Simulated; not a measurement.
For rock-salt ScN, r²SCAN (plane waves, PAW) gives:

- lattice parameter a: 4.498 Å
- bulk modulus: 213 GPa
- band gap at the measured cell: 0.33 eV

### Question
What does r²SCAN0 (PAW) give for the same quantities?

### Answer

- lattice constant a: 4.485 Å (shrinks by 0.3 %)
- bulk modulus: 225 GPa (increases by 5.6 %)
- band gap at the measured cell: 1.86 eV (grows by 1.53 eV)

For comparison: lattice constant a 4.501 Å (measured, room temperature, no zero-point or thermal correction, our sources range from 4.500 to 4.520; as tabulated in Ekuma et al. (2012), arXiv:1206.4277); band gap 0.9 ± 0.1 eV (measured, temperature not stated, not corrected to a static lattice, indirect Γ-X, our sources range from 0.90 to 1.30; as tabulated in Qteish et al. (2006), arXiv:cond-mat/0611435).

Changes are worked out from the printed values.

Unless a cell is named, each level is at its own relaxed cell (r²SCAN 11.38, r²SCAN0 11.28 Å³/atom).

Density-functional gaps are differences of (generalised) Kohn–Sham levels.

The program's density-functional and Hartree–Fock values are scalar-relativistic unless marked +SOC, with PAW data made under PBE.
